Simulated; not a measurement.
# MgBH2 (quartet): PBE, BLYP, r2SCAN, B97M-V, PBE0, B3LYP over vertical spin and charge gaps, def2-QZVPP

Aim: run MgBH2 (quartet) with these functionals over vertical spin and charge gaps, and hold them against the top wave-function level at the same points.

Program: an electronic-structure code, Gaussian basis. Level of theory: def2-QZVPP, all electrons in the functionals. These are calculated values, not measurements.

Plan: PBE, BLYP, r2SCAN, B97M-V, PBE0, B3LYP, at charge 0, quartet; charge 0, doublet; charge 0, sextet; charge 1, triplet; charge 1, quintet.

## (1) The system

The geometry is a PBE0/def2-TZVP stationary point (not a proven minimum).

4 atoms, charge 0, spin multiplicity 4.

Atoms are counted from 1 here; the program's logs count them from 0.

Bond lengths: B1–Mg2 2.227 Å, B1–H3 1.184 Å, B1–H4 1.234 Å, Mg2–H4 1.954 Å. Angles: Mg2–B1–H3 168.8°, Mg2–B1–H4 61.0°, H3–B1–H4 130.2°, B1–Mg2–H4 33.5°, B1–H4–Mg2 85.5°.

As a file:

```
B     0.00000    0.03835    1.44189
Mg    0.00000    0.01471   -0.78467
H     0.00000    0.28119    2.60066
H     0.00000   -1.04720    0.85502
```

No dispersion term is added; B97M-V holds VV10 nonlocal correlation. B3LYP takes the VWN-RPA correlation.

The geometry shown and the zero of energy belong to the point charge 0, quartet. The yardstick, UCCSD(T), and other wave-function levels (R restricted, U unrestricted, valence and pair active spaces) come from earlier runs.

## (2) PBE, charge 0, quartet

Contents of in.yaml:

```yaml
crystal:
  periodic: [false, false, false]
  atoms:
    - {symbol: B, position_ang: [0.000000, 0.038348, 1.441894]}
    - {symbol: Mg, position_ang: [0.000000, 0.014710, -0.784671]}
    - {symbol: H, position_ang: [0.000000, 0.281186, 2.600655]}
    - {symbol: H, position_ang: [0.000000, -1.047203, 0.855024]}
basis:
  gaussian: {orbitals: "def2-QZVPP.json"}
magnetization: {spin_polarized: true, initial_magnetization: 3}
hamiltonian: {xc: {name: PBE}}
output: {orbitals: {seedname: orbitals}}
```

Started as:

```bash
> dft run in.yaml --threads 1 --pin off --events-out ev --progress --plain --max-ram 2393MiB
```

Log (excerpt; [...] marks lines left out):

```text
Functional definition: PBE
  name "PBE"
  cite "Perdew, Burke & Ernzerhof, Phys. Rev. Lett. 77, 3865 (1996) doi:10.1103/PhysRevLett.77.3865"
  parent pbe
[...]
697 factors; their error is unknown
[...]
mean field -6145.09010673 eV, -225.8278961305 hartree, gradient 3.8e-5 eV, S^2 3.753955; 0 other end points of the search recorded, 0 dependent functions left out
reference -6145.09015937 eV, -225.8278980651 hartree; 11, 8 occupied and 169, 172 virtual orbitals, 697 factors
Total energy: -6145.09015937 eV, -225.8278980651 hartree
```

Run time: 3.4 s. Hardware: 1 thread of Arm Neoverse V2, shared host.

From the report: ⟨S²⟩ of the determinant 3.754 (pure quartet: 3.75).

## (3) PBE, charge 0, doublet

Edit in.yaml of step 2 so:

```diff
@@ -9,3 +9,3 @@
   gaussian: {orbitals: "def2-QZVPP.json"}
-magnetization: {spin_polarized: true, initial_magnetization: 3}
+magnetization: {spin_polarized: true, initial_magnetization: 1}
 hamiltonian: {xc: {name: PBE}}
```

The command is unchanged.

Log (excerpt; [...] marks lines left out):

```text
Functional definition: PBE
  name "PBE"
  cite "Perdew, Burke & Ernzerhof, Phys. Rev. Lett. 77, 3865 (1996) doi:10.1103/PhysRevLett.77.3865"
  parent pbe
[...]
697 factors; their error is unknown
[...]
mean field -6145.63619638 eV, -225.8479645550 hartree, gradient 2.1e-5 eV, S^2 0.964198; 14 other end points of the search recorded, 0 dependent functions left out
reference -6145.63624458 eV, -225.8479663264 hartree; 10, 9 occupied and 170, 171 virtual orbitals, 697 factors
Total energy: -6145.63624458 eV, -225.8479663264 hartree
```

Wall time 36 s (1 thread of Arm Neoverse V2, shared host); peak memory 0.34 GiB.

From the report: ⟨S²⟩ of the determinant 0.964 (pure doublet: 0.75).

From charge 0, quartet: -52.7 kJ/mol.

## (4) PBE, charge 0, sextet

Edit in.yaml of step 3 so:

```diff
@@ -9,3 +9,3 @@
   gaussian: {orbitals: "def2-QZVPP.json"}
-magnetization: {spin_polarized: true, initial_magnetization: 1}
+magnetization: {spin_polarized: true, initial_magnetization: 5}
 hamiltonian: {xc: {name: PBE}}
```

Same command.

Log (excerpt; [...] marks lines left out):

```text
Functional definition: PBE
  name "PBE"
  cite "Perdew, Burke & Ernzerhof, Phys. Rev. Lett. 77, 3865 (1996) doi:10.1103/PhysRevLett.77.3865"
  parent pbe
[...]
697 factors; their error is unknown
[...]
mean field -6137.09155643 eV, -225.5339548288 hartree, gradient 9.0e-6 eV, S^2 8.751044; 5 other end points of the search recorded, 0 dependent functions left out
reference -6137.09160843 eV, -225.5339567396 hartree; 12, 7 occupied and 168, 173 virtual orbitals, 697 factors
Total energy: -6137.09160843 eV, -225.5339567396 hartree
```

Wall time 12 s (1 thread of Arm Neoverse V2, shared host); peak memory 0.32 GiB.

From the report: ⟨S²⟩ of the determinant 8.751 (pure sextet: 8.75).

From charge 0, quartet: +771.7 kJ/mol.

## (5) PBE, charge 1, triplet

Edit in.yaml of step 4 so:

```diff
@@ -9,3 +9,4 @@
   gaussian: {orbitals: "def2-QZVPP.json"}
-magnetization: {spin_polarized: true, initial_magnetization: 5}
+total_charge: 1
+magnetization: {spin_polarized: true, initial_magnetization: 2}
 hamiltonian: {xc: {name: PBE}}
```

The command is unchanged.

Log (excerpt; [...] marks lines left out):

```text
Functional definition: PBE
  name "PBE"
  cite "Perdew, Burke & Ernzerhof, Phys. Rev. Lett. 77, 3865 (1996) doi:10.1103/PhysRevLett.77.3865"
  parent pbe
[...]
697 factors; their error is unknown
[...]
mean field -6137.96388766 eV, -225.5660124103 hartree, gradient 8.5e-6 eV, S^2 2.003342; 7 other end points of the search recorded, 0 dependent functions left out
reference -6137.96393945 eV, -225.5660143134 hartree; 10, 8 occupied and 170, 172 virtual orbitals, 697 factors
Total energy: -6137.96393945 eV, -225.5660143134 hartree
```

It took 15 s on 1 thread of Arm Neoverse V2, shared host; peak memory 0.3 GiB.

From the report: ⟨S²⟩ of the determinant 2.003 (pure triplet: 2.00).

From charge 0, quartet: +687.6 kJ/mol.

## (6) PBE, charge 1, quintet

Edit in.yaml of step 5 so:

```diff
@@ -10,3 +10,3 @@
 total_charge: 1
-magnetization: {spin_polarized: true, initial_magnetization: 2}
+magnetization: {spin_polarized: true, initial_magnetization: 4}
 hamiltonian: {xc: {name: PBE}}
```

The command is unchanged.

Log (excerpt; [...] marks lines left out):

```text
Functional definition: PBE
  name "PBE"
  cite "Perdew, Burke & Ernzerhof, Phys. Rev. Lett. 77, 3865 (1996) doi:10.1103/PhysRevLett.77.3865"
  parent pbe
[...]
697 factors; their error is unknown
[...]
mean field -6132.66398510 eV, -225.3712445834 hartree, gradient 6.0e-5 eV, S^2 6.001058; 0 other end points of the search recorded, 0 dependent functions left out
reference -6132.66404050 eV, -225.3712466195 hartree; 11, 7 occupied and 169, 173 virtual orbitals, 697 factors
Total energy: -6132.66404050 eV, -225.3712466195 hartree
```

Wall time 4 s (1 thread of Arm Neoverse V2, shared host).

From the report: ⟨S²⟩ of the determinant 6.001 (pure quintet: 6.00).

From charge 0, quartet: +1198.9 kJ/mol.

## (7) BLYP, charge 0, quartet

Edit in.yaml of step 6 so:

```diff
@@ -9,5 +9,3 @@
   gaussian: {orbitals: "def2-QZVPP.json"}
-total_charge: 1
-magnetization: {spin_polarized: true, initial_magnetization: 4}
-hamiltonian: {xc: {name: PBE}}
-output: {orbitals: {seedname: orbitals}}
+magnetization: {spin_polarized: true, initial_magnetization: 3}
+hamiltonian: {xc: {name: BLYP}}
```

The command is unchanged.

Log (excerpt; [...] marks lines left out):

```text
Functional definition: BLYP
  name "BLYP"
  cite "Becke, Phys. Rev. A 38, 3098 (1988) doi:10.1103/PhysRevA.38.3098"
  cite "Lee, Yang & Parr, Phys. Rev. B 37, 785 (1988) doi:10.1103/PhysRevB.37.785"
[...]
697 factors; their error is unknown
[...]
mean field -6149.32537245 eV, -225.9835392750 hartree, gradient 1.7e-5 eV, S^2 3.752832; 0 other end points of the search recorded, 0 dependent functions left out
reference -6149.32566418 eV, -225.9835499960 hartree; 11, 8 occupied and 169, 172 virtual orbitals, 697 factors
Total energy: -6149.32566418 eV, -225.9835499960 hartree
```

Wall time 4.2 s (1 thread of Arm Neoverse V2, shared host).

From the report: ⟨S²⟩ of the determinant 3.753 (pure quartet: 3.75).

## (8) BLYP, charge 0, doublet

Edit in.yaml of step 7 so:

```diff
@@ -9,3 +9,3 @@
   gaussian: {orbitals: "def2-QZVPP.json"}
-magnetization: {spin_polarized: true, initial_magnetization: 3}
+magnetization: {spin_polarized: true, initial_magnetization: 1}
 hamiltonian: {xc: {name: BLYP}}
```

Launched as before.

Log (excerpt; [...] marks lines left out):

```text
Functional definition: BLYP
  name "BLYP"
  cite "Becke, Phys. Rev. A 38, 3098 (1988) doi:10.1103/PhysRevA.38.3098"
  cite "Lee, Yang & Parr, Phys. Rev. B 37, 785 (1988) doi:10.1103/PhysRevB.37.785"
[...]
697 factors; their error is unknown
[...]
mean field -6150.10624555 eV, -226.0122358322 hartree, gradient 1.9e-5 eV, S^2 0.847263; 14 other end points of the search recorded, 0 dependent functions left out
reference -6150.10653560 eV, -226.0122464915 hartree; 10, 9 occupied and 170, 171 virtual orbitals, 697 factors
Total energy: -6150.10653560 eV, -226.0122464915 hartree
```

It took 47 s on 1 thread of Arm Neoverse V2, shared host; peak memory 0.38 GiB.

From the report: ⟨S²⟩ of the determinant 0.847 (pure doublet: 0.75).

From charge 0, quartet: -75.3 kJ/mol.

## (9) BLYP, charge 0, sextet

Edit in.yaml of step 8 so:

```diff
@@ -9,3 +9,3 @@
   gaussian: {orbitals: "def2-QZVPP.json"}
-magnetization: {spin_polarized: true, initial_magnetization: 1}
+magnetization: {spin_polarized: true, initial_magnetization: 5}
 hamiltonian: {xc: {name: BLYP}}
```

Same command.

Log (excerpt; [...] marks lines left out):

```text
Functional definition: BLYP
  name "BLYP"
  cite "Becke, Phys. Rev. A 38, 3098 (1988) doi:10.1103/PhysRevA.38.3098"
  cite "Lee, Yang & Parr, Phys. Rev. B 37, 785 (1988) doi:10.1103/PhysRevB.37.785"
[...]
697 factors; their error is unknown
[...]
mean field -6141.09637850 eV, -225.6811293254 hartree, gradient 2.8e-6 eV, S^2 8.751572; 5 other end points of the search recorded, 0 dependent functions left out
reference -6141.09668837 eV, -225.6811407127 hartree; 12, 7 occupied and 168, 173 virtual orbitals, 697 factors
Total energy: -6141.09668837 eV, -225.6811407127 hartree
```

Wall time 13 s (1 thread of Arm Neoverse V2, shared host); peak memory 0.32 GiB.

From the report: ⟨S²⟩ of the determinant 8.752 (pure sextet: 8.75).

From charge 0, quartet: +794.0 kJ/mol.

## (10) BLYP, charge 1, triplet

Edit in.yaml of step 9 so:

```diff
@@ -9,3 +9,4 @@
   gaussian: {orbitals: "def2-QZVPP.json"}
-magnetization: {spin_polarized: true, initial_magnetization: 5}
+total_charge: 1
+magnetization: {spin_polarized: true, initial_magnetization: 2}
 hamiltonian: {xc: {name: BLYP}}
```

Launched as before.

Log (excerpt; [...] marks lines left out):

```text
Functional definition: BLYP
  name "BLYP"
  cite "Becke, Phys. Rev. A 38, 3098 (1988) doi:10.1103/PhysRevA.38.3098"
  cite "Lee, Yang & Parr, Phys. Rev. B 37, 785 (1988) doi:10.1103/PhysRevB.37.785"
[...]
697 factors; their error is unknown
[...]
mean field -6142.46144336 eV, -225.7312945336 hartree, gradient 8.0e-6 eV, S^2 2.002129; 7 other end points of the search recorded, 0 dependent functions left out
reference -6142.46174708 eV, -225.7313056952 hartree; 10, 8 occupied and 170, 172 virtual orbitals, 697 factors
Total energy: -6142.46174708 eV, -225.7313056952 hartree
```

Run time: 18 s. Hardware: 1 thread of Arm Neoverse V2, shared host; peak memory 0.3 GiB.

From the report: ⟨S²⟩ of the determinant 2.002 (pure triplet: 2.00).

From charge 0, quartet: +662.3 kJ/mol.

## (11) BLYP, charge 1, quintet

Edit in.yaml of step 10 so:

```diff
@@ -10,3 +10,3 @@
 total_charge: 1
-magnetization: {spin_polarized: true, initial_magnetization: 2}
+magnetization: {spin_polarized: true, initial_magnetization: 4}
 hamiltonian: {xc: {name: BLYP}}
```

Launched as before.

Log (excerpt; [...] marks lines left out):

```text
Functional definition: BLYP
  name "BLYP"
  cite "Becke, Phys. Rev. A 38, 3098 (1988) doi:10.1103/PhysRevA.38.3098"
  cite "Lee, Yang & Parr, Phys. Rev. B 37, 785 (1988) doi:10.1103/PhysRevB.37.785"
[...]
697 factors; their error is unknown
[...]
mean field -6136.93867331 eV, -225.5283364779 hartree, gradient 7.8e-6 eV, S^2 6.001496; 0 other end points of the search recorded, 0 dependent functions left out
reference -6136.93898367 eV, -225.5283478834 hartree; 11, 7 occupied and 169, 173 virtual orbitals, 697 factors
Total energy: -6136.93898367 eV, -225.5283478834 hartree
```

Wall time 4.5 s (1 thread of Arm Neoverse V2, shared host).

From the report: ⟨S²⟩ of the determinant 6.001 (pure quintet: 6.00).

From charge 0, quartet: +1195.1 kJ/mol.

## (12) r2SCAN, charge 0, quartet

Edit in.yaml of step 11 so:

```diff
@@ -9,4 +9,3 @@
   gaussian: {orbitals: "def2-QZVPP.json"}
-total_charge: 1
-magnetization: {spin_polarized: true, initial_magnetization: 4}
-hamiltonian: {xc: {name: BLYP}}
+magnetization: {spin_polarized: true, initial_magnetization: 3}
+hamiltonian: {xc: {name: r2SCAN}}
```

The command is unchanged.

Log (excerpt; [...] marks lines left out):

```text
Functional definition: r2SCAN
  name "r2SCAN"
  cite "Furness, Kaplan, Ning, Perdew & Sun, J. Phys. Chem. Lett. 11, 8208 (2020) doi:10.1021/acs.jpclett.0c02405"
  cite "Furness, Kaplan, Ning, Perdew & Sun, J. Phys. Chem. Lett. 11, 9248 (2020) doi:10.1021/acs.jpclett.0c03077"
  parent r2scan
[...]
697 factors; their error is unknown
[...]
mean field -6148.73863201 eV, -225.9619769617 hartree, gradient 6.9e-5 eV, S^2 3.757331; 0 other end points of the search recorded, 0 dependent functions left out
reference -6148.73865728 eV, -225.9619778901 hartree; 11, 8 occupied and 169, 172 virtual orbitals, 697 factors
Total energy: -6148.73865728 eV, -225.9619778901 hartree
```

It took 7.5 s on 1 thread of Arm Neoverse V2, shared host.

From the report: ⟨S²⟩ of the determinant 3.757 (pure quartet: 3.75).

## (13) r2SCAN, charge 0, doublet

Edit in.yaml of step 12 so:

```diff
@@ -9,3 +9,3 @@
   gaussian: {orbitals: "def2-QZVPP.json"}
-magnetization: {spin_polarized: true, initial_magnetization: 3}
+magnetization: {spin_polarized: true, initial_magnetization: 1}
 hamiltonian: {xc: {name: r2SCAN}}
```

The command is unchanged.

Log (excerpt; [...] marks lines left out):

```text
Functional definition: r2SCAN
  name "r2SCAN"
  cite "Furness, Kaplan, Ning, Perdew & Sun, J. Phys. Chem. Lett. 11, 8208 (2020) doi:10.1021/acs.jpclett.0c02405"
  cite "Furness, Kaplan, Ning, Perdew & Sun, J. Phys. Chem. Lett. 11, 9248 (2020) doi:10.1021/acs.jpclett.0c03077"
  parent r2scan
[...]
697 factors; their error is unknown
[...]
mean field -6149.11904446 eV, -225.9759568614 hartree, gradient 1.7e-5 eV, S^2 1.220399; 7 other end points of the search recorded, 0 dependent functions left out
reference -6149.11907079 eV, -225.9759578289 hartree; 10, 9 occupied and 170, 171 virtual orbitals, 697 factors
Total energy: -6149.11907079 eV, -225.9759578289 hartree
```

It took 34 s on 1 thread of Arm Neoverse V2, shared host; peak memory 0.37 GiB.

From the report: ⟨S²⟩ of the determinant 1.220 (pure doublet: 0.75).

From charge 0, quartet: -36.7 kJ/mol.

## (14) r2SCAN, charge 0, sextet

Edit in.yaml of step 13 so:

```diff
@@ -9,3 +9,3 @@
   gaussian: {orbitals: "def2-QZVPP.json"}
-magnetization: {spin_polarized: true, initial_magnetization: 1}
+magnetization: {spin_polarized: true, initial_magnetization: 5}
 hamiltonian: {xc: {name: r2SCAN}}
```

Same command.

Log (excerpt; [...] marks lines left out):

```text
Functional definition: r2SCAN
  name "r2SCAN"
  cite "Furness, Kaplan, Ning, Perdew & Sun, J. Phys. Chem. Lett. 11, 8208 (2020) doi:10.1021/acs.jpclett.0c02405"
  cite "Furness, Kaplan, Ning, Perdew & Sun, J. Phys. Chem. Lett. 11, 9248 (2020) doi:10.1021/acs.jpclett.0c03077"
  parent r2scan
[...]
697 factors; their error is unknown
[...]
mean field -6140.71249621 eV, -225.6670219114 hartree, gradient 1.3e-5 eV, S^2 8.752190; 5 other end points of the search recorded, 0 dependent functions left out
reference -6140.71252482 eV, -225.6670229628 hartree; 12, 7 occupied and 168, 173 virtual orbitals, 697 factors
Total energy: -6140.71252482 eV, -225.6670229628 hartree
```

Wall time 24 s (1 thread of Arm Neoverse V2, shared host); peak memory 0.34 GiB.

From the report: ⟨S²⟩ of the determinant 8.752 (pure sextet: 8.75).

From charge 0, quartet: +774.4 kJ/mol.

## (15) r2SCAN, charge 1, triplet

Edit in.yaml of step 14 so:

```diff
@@ -9,3 +9,4 @@
   gaussian: {orbitals: "def2-QZVPP.json"}
-magnetization: {spin_polarized: true, initial_magnetization: 5}
+total_charge: 1
+magnetization: {spin_polarized: true, initial_magnetization: 2}
 hamiltonian: {xc: {name: r2SCAN}}
```

Launched as before.

Log (excerpt; [...] marks lines left out):

```text
Functional definition: r2SCAN
  name "r2SCAN"
  cite "Furness, Kaplan, Ning, Perdew & Sun, J. Phys. Chem. Lett. 11, 8208 (2020) doi:10.1021/acs.jpclett.0c02405"
  cite "Furness, Kaplan, Ning, Perdew & Sun, J. Phys. Chem. Lett. 11, 9248 (2020) doi:10.1021/acs.jpclett.0c03077"
  parent r2scan
[...]
697 factors; their error is unknown
[...]
mean field -6141.50249340 eV, -225.6960537724 hartree, gradient 5.8e-6 eV, S^2 2.006260; 7 other end points of the search recorded, 0 dependent functions left out
reference -6141.50251169 eV, -225.6960544446 hartree; 10, 8 occupied and 170, 172 virtual orbitals, 697 factors
Total energy: -6141.50251169 eV, -225.6960544446 hartree
```

Wall time 29 s (1 thread of Arm Neoverse V2, shared host); peak memory 0.34 GiB.

From the report: ⟨S²⟩ of the determinant 2.006 (pure triplet: 2.00).

From charge 0, quartet: +698.2 kJ/mol.

## (16) r2SCAN, charge 1, quintet

Edit in.yaml of step 15 so:

```diff
@@ -10,3 +10,3 @@
 total_charge: 1
-magnetization: {spin_polarized: true, initial_magnetization: 2}
+magnetization: {spin_polarized: true, initial_magnetization: 4}
 hamiltonian: {xc: {name: r2SCAN}}
```

Launched as before.

Log (excerpt; [...] marks lines left out):

```text
Functional definition: r2SCAN
  name "r2SCAN"
  cite "Furness, Kaplan, Ning, Perdew & Sun, J. Phys. Chem. Lett. 11, 8208 (2020) doi:10.1021/acs.jpclett.0c02405"
  cite "Furness, Kaplan, Ning, Perdew & Sun, J. Phys. Chem. Lett. 11, 9248 (2020) doi:10.1021/acs.jpclett.0c03077"
  parent r2scan
[...]
697 factors; their error is unknown
[...]
mean field -6136.32053995 eV, -225.5056204958 hartree, gradient 3.6e-5 eV, S^2 6.002196; 0 other end points of the search recorded, 0 dependent functions left out
reference -6136.32055994 eV, -225.5056212305 hartree; 11, 7 occupied and 169, 173 virtual orbitals, 697 factors
Total energy: -6136.32055994 eV, -225.5056212305 hartree
```

Run time: 8 s. Hardware: 1 thread of Arm Neoverse V2, shared host.

From the report: ⟨S²⟩ of the determinant 6.002 (pure quintet: 6.00).

From charge 0, quartet: +1198.2 kJ/mol.

## (17) B97M-V, charge 0, quartet

Edit in.yaml of step 16 so:

```diff
@@ -9,4 +9,3 @@
   gaussian: {orbitals: "def2-QZVPP.json"}
-total_charge: 1
-magnetization: {spin_polarized: true, initial_magnetization: 4}
-hamiltonian: {xc: {name: r2SCAN}}
+magnetization: {spin_polarized: true, initial_magnetization: 3}
+hamiltonian: {xc: {name: B97M-V}}
```

Same command.

Log (excerpt; [...] marks lines left out):

```text
Functional definition: B97M-V
  name "B97M-V"
  cite "Mardirossian & Head-Gordon, J. Chem. Phys. 142, 074111 (2015) doi:10.1063/1.4907719"
  cite "Becke, J. Chem. Phys. 107, 8554 (1997) doi:10.1063/1.475007"
  cite "Vydrov & Van Voorhis, J. Chem. Phys. 133, 244103 (2010) doi:10.1063/1.3521275"
  # Of w^i u^j: cxij and so on, Table III.
[...]
  gx(w, u) = cx00 + cx01*u + cx02*u^2 + (cx10 + cx11*u)*w
[...]
  gos(w, u) = cos00 + cos01*u + cos03*u^3 + cos10*w + cos32*w^3*u^2
[...]
      + integral(e_c_pw_mod_opposite_spin*gos(b97_w_opposite, b97_u_opposite)) + vv10(b, c)
697 factors; their error is unknown
[...]
mean field -6148.71847020 eV, -225.9612360288 hartree, gradient 4.6e-5 eV, S^2 3.756411; 0 other end points of the search recorded, 0 dependent functions left out
reference -6148.71854299 eV, -225.9612387037 hartree; 11, 8 occupied and 169, 172 virtual orbitals, 697 factors
Total energy: -6148.71854299 eV, -225.9612387037 hartree
```

It took 15 s on 1 thread of Arm Neoverse V2, shared host; peak memory 0.29 GiB.

From the report: ⟨S²⟩ of the determinant 3.756 (pure quartet: 3.75).

## (18) B97M-V, charge 0, doublet

Edit in.yaml of step 17 so:

```diff
@@ -9,3 +9,3 @@
   gaussian: {orbitals: "def2-QZVPP.json"}
-magnetization: {spin_polarized: true, initial_magnetization: 3}
+magnetization: {spin_polarized: true, initial_magnetization: 1}
 hamiltonian: {xc: {name: B97M-V}}
```

Same command.

Log (excerpt; [...] marks lines left out):

```text
Functional definition: B97M-V
  name "B97M-V"
  cite "Mardirossian & Head-Gordon, J. Chem. Phys. 142, 074111 (2015) doi:10.1063/1.4907719"
  cite "Becke, J. Chem. Phys. 107, 8554 (1997) doi:10.1063/1.475007"
  cite "Vydrov & Van Voorhis, J. Chem. Phys. 133, 244103 (2010) doi:10.1063/1.3521275"
  # Of w^i u^j: cxij and so on, Table III.
[...]
  gx(w, u) = cx00 + cx01*u + cx02*u^2 + (cx10 + cx11*u)*w
[...]
  gos(w, u) = cos00 + cos01*u + cos03*u^3 + cos10*w + cos32*w^3*u^2
[...]
      + integral(e_c_pw_mod_opposite_spin*gos(b97_w_opposite, b97_u_opposite)) + vv10(b, c)
697 factors; their error is unknown
[...]
mean field -6149.40678210 eV, -225.9865310247 hartree, gradient 8.0e-6 eV, S^2 0.836829; 12 other end points of the search recorded, 0 dependent functions left out
reference -6149.40685044 eV, -225.9865335360 hartree; 10, 9 occupied and 170, 171 virtual orbitals, 697 factors
Total energy: -6149.40685044 eV, -225.9865335360 hartree
```

Run time: 2.2 min. Hardware: 1 thread of Arm Neoverse V2, shared host; peak memory 0.51 GiB.

From the report: ⟨S²⟩ of the determinant 0.837 (pure doublet: 0.75).

From charge 0, quartet: -66.4 kJ/mol.

(Continued in part 2 of 2.)
